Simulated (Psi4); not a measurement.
# SiS (SMILES [Si-]#[S+]) at B3LYP/6-31G(d) (spherical functions)

What is the vertical ionisation energy of SiS at B3LYP/6-31G* (spherical functions)? The job is set up through an ASE script.

Program for the calculation: Psi4 1.11.

1 further run of the same task is left out (it didn't finish).

**Experimental background.**

NIST CCCBDB quotes, for the gas: dipole moment 1.73 D.

The runs below are set against these values where they give the same quantity.

## (1) The system as given

SiS: 2 atoms, total charge 0, spin state singlet. SMILES: `[Si-]#[S+]`. The bond length is the measured one.

Bond lengths: Si1–S2 1.929 Å.

## (2) The energy at B3LYP/6-31G(d) (spherical functions)

File run_ase.py:

```python
import numpy as np
from ase.calculators.psi4 import Psi4
from ase import Atoms

mol = Atoms(['Si', 'S'], positions=[
    [0.000000, 0.000000, 0.000000],
    [0.000000, 0.000000, 1.929321],
])
calc = Psi4(atoms=mol, method='b3lyp', basis='6-31G*', memory='1600MB', num_threads=1, charge=0, multiplicity=1, label='calc', reference='rks')
calc.psi4.set_options({'puream': True, 'e_convergence': 1e-09, 'd_convergence': 1e-08, 'scf_type': 'pk', 'dft_radial_points': 99, 'dft_spherical_points': 590})
mol.calc = calc

print(f'energy: {mol.get_potential_energy():.6f} eV')
```

Started as:

```bash
$ python run_ase.py
```

calc.dat (excerpt; [...] marks lines left out):

```text
[...]
  Running in c1 symmetry.
[...]
  Nuclear repulsion =   61.439073741528745
[...]
  Multiplicity = 1
[...]
  Nalpha       = 15
  Nbeta        = 15
[...]
    Number of basis functions: 36
[...]
   @RKS iter   1:  -687.60532062853713   -2.37255e-01   9.26471e-03 ADIIS/DIIS
[...]
   @RKS iter  10:  -687.69010262174993   -5.68434e-13   9.81915e-10 DIIS
[...]
    Orbital Energies [Eh]
    ---------------------
    Doubly Occupied:
       1A    -88.853042     2A    -66.163707     3A     -7.933153
       4A     -5.892519     5A     -5.892477     6A     -5.892477
       7A     -5.323009     8A     -3.681721     9A     -3.681721
      10A     -3.676679    11A     -0.718962    12A     -0.440491
      13A     -0.294084    14A     -0.294084    15A     -0.287505
[...]
  @RKS Final Energy:  -687.69010262174993
   => Energetics <=
    Nuclear Repulsion Energy =             61.4390737415287447
    One-Electron Energy =               -1073.4922768549581633
    Two-Electron Energy =                 361.8954789356897663
    DFT Exchange-Correlation Energy =     -37.5323784440102841
    Empirical Dispersion Energy =           0.0000000000000000
    VV10 Nonlocal Energy =                  0.0000000000000000
    Total Energy =                       -687.6901026217499293
[...]
 Multipole Moments:
 ------------------------------------------------------------------------------------
     Multipole            Electronic (a.u.)      Nuclear  (a.u.)        Total (a.u.)
 ------------------------------------------------------------------------------------
 L = 1.  Multiply by 2.5417464519 to convert [e a0] to [Debye]
 Dipole X            :         -0.0000000            0.0000000           -0.0000000
 Dipole Y            :         -0.0000000            0.0000000           -0.0000000
 Dipole Z            :         -0.6878101            0.0013275           -0.6864826
 Magnitude           :                                                    0.6864826
[...]
```

Standard output:

```text
energy: -18713.000848 eV
```

It took 4.8 s on 1 thread of Intel Xeon Platinum 8259CL at 2.50GHz (Skylake/Cascade Lake), shared host; peak memory 0.31 GiB.

## (3) The doublet cation: energy and forces at UB3LYP/6-31G(d) (spherical functions)

File ssi.xyz:

```xyz
2
SSi
Si     0.000000     0.000000     0.000000
S      0.000000     0.000000     1.929321
```

File ssi_ase.py:

```python
import numpy as np
from ase.calculators.psi4 import Psi4
from ase.io import read

mol = read('ssi.xyz')
calc = Psi4(atoms=mol, method='b3lyp', basis='6-31G*', memory='1600MB', num_threads=1, charge=1, multiplicity=2, label='psi4-calc', reference='uks')
calc.psi4.set_options({'puream': True, 'e_convergence': 1e-09, 'd_convergence': 1e-08, 'scf_type': 'pk', 'dft_radial_points': 99, 'dft_spherical_points': 590, 'maxiter': 100})
mol.calc = calc

forces = mol.get_forces()
print(f'energy: {mol.get_potential_energy():.6f} eV')
print('forces / eV A^-1')
print(np.round(forces, 5))
```

Started as:

```bash
$ python ssi_ase.py
```

psi4-calc.dat (excerpt; [...] marks lines left out):

```text
[...]
  Running in c1 symmetry.
[...]
  Nuclear repulsion =   61.439073741528745
[...]
  Multiplicity = 2
[...]
  Nalpha       = 15
  Nbeta        = 14
[...]
    Number of basis functions: 36
[...]
   @UKS iter   1:  -687.21734010769853    1.50725e-01   8.79355e-03 DIIS/ADIIS
[...]
   @UKS iter  12:  -687.30486602347310   -1.70530e-12   3.43777e-09 DIIS
[...]
   @S^2 Observed:                7.560417365E-01
[...]
  @UKS Final Energy:  -687.30486602347310
   => Energetics <=
    Nuclear Repulsion Energy =             61.4390737415287447
    One-Electron Energy =               -1064.5226441591369166
    Two-Electron Energy =                 353.0653001057050346
    DFT Exchange-Correlation Energy =     -37.2865957115699800
    Empirical Dispersion Energy =           0.0000000000000000
    VV10 Nonlocal Energy =                  0.0000000000000000
    Total Energy =                       -687.3048660234729823
[...]
 Multipole Moments:
 ------------------------------------------------------------------------------------
     Multipole            Electronic (a.u.)      Nuclear  (a.u.)        Total (a.u.)
 ------------------------------------------------------------------------------------
 L = 1.  Multiply by 2.5417464519 to convert [e a0] to [Debye]
 Dipole X            :          0.0000000            0.0000000            0.0000000
 Dipole Y            :          0.0000000            0.0000000            0.0000000
 Dipole Z            :         -1.4344667            0.0013275           -1.4331392
 Magnitude           :                                                    1.4331392
[...]
  -Total Gradient:
     Atom            X                  Y                   Z
    ------   -----------------  -----------------  -----------------
       1        0.000000000000     0.000000000000     0.002712253977
       2       -0.000000000000     0.000000000000    -0.002711781869
[...]
```

The script printed:

```text
energy: -18702.518026 eV
forces / eV A^-1
[[-0.      -0.      -0.13947]
 [ 0.      -0.       0.13945]]
```

Wall time 8.7 s (1 thread of Intel Xeon Platinum 8259CL at 2.50GHz (Skylake/Cascade Lake), shared host); peak memory 0.32 GiB.

## (4) Outcome

At B3LYP/6-31G* (spherical functions):

| quantity | value |
| --- | --- |
| singlet SiS: total energy | -687.69010 Eh |
| singlet SiS: dipole moment | 1.74 D |
| singlet SiS: HOMO energy | -7.82 eV |
| singlet SiS: LUMO energy | -2.48 eV |
| singlet SiS: HOMO–LUMO gap | 5.35 eV |
| doublet cation: total energy | -687.30487 Eh |
| doublet cation: HOMO energy (highest over α and β) | -15.00 eV |
| doublet cation: LUMO energy (lowest over α and β) | -13.15 eV |
| doublet cation: ⟨S²⟩ | 0.756 |
| doublet cation: largest force on an atom | 0.139 eV/Å |
| vertical ionisation energy (to the doublet cation) | 10.483 eV |

The vertical ionisation energy comes to 10.48 eV (1011 kJ/mol). −ε(HOMO) before ionisation, 7.82 eV, is 2.66 eV below this ionisation energy. At B3LYP/6-31G*: Experiment gives 1.73 D for the dipole moment (NIST CCCBDB), so the computed value is 0.01 D (0.9 %) too high.
